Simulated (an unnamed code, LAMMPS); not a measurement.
# Zone-centre LO phonon frequency of rock-salt NaF: levels of theory against measurement

Reference value: 422 cm⁻¹ (measured, temperature not stated, no zero-point or thermal correction; as tabulated in arXiv:2311.05107).

| level (code) | value (cm⁻¹) | cell (Å³/atom) | difference (%) |
|---|---|---|---|
| ionic model catlow1977 (shell model, LAMMPS) | 405 | 11.91 | -4.0 |
| ionic model joung2008 (rigid ions, set for SPC/E water, LAMMPS) | 536 | 14.33 | +27 |
| LDA (unnamed code) | 427 | 11.41 | +1.2 |
| PBE (unnamed code) | 389 | 12.99 | -7.8 |
| PBEsol (unnamed code) | 401 | 12.40 | -5.0 |
| r²SCAN (unnamed code) | 420 | 12.12 | -0.5 |

Leaving aside the two ionic models, which are empirical potentials: Once the reference is moved by up to 3.0 % (a margin picked here for doubts on the reference and the settings, and for temperature and zero-point motion) and values within 0.7 % count as equal, the nearest can be r²SCAN (-0.5 %), LDA (+1.2 %) or PBEsol (-5.0 %).

The reference isn't brought to a static lattice, while the calculations are for one, so the differences are not the levels' errors alone.  Rigid ions have no electronic screening (ε∞ = 1). Each level is taken at its own relaxed cell. Cutoffs differ between the levels. The unnamed code's density-functional and Hartree–Fock values are scalar-relativistic unless marked +SOC, with PAW data made under PBE.

Empirical potentials (ionic model catlow1977, ionic model joung2008) are fitted to chosen data: where that held the value shown, agreement is built in, and what lay outside the fit can be far off.

Differences are worked out from the printed values.

The unnamed code is a program for electronic structure.
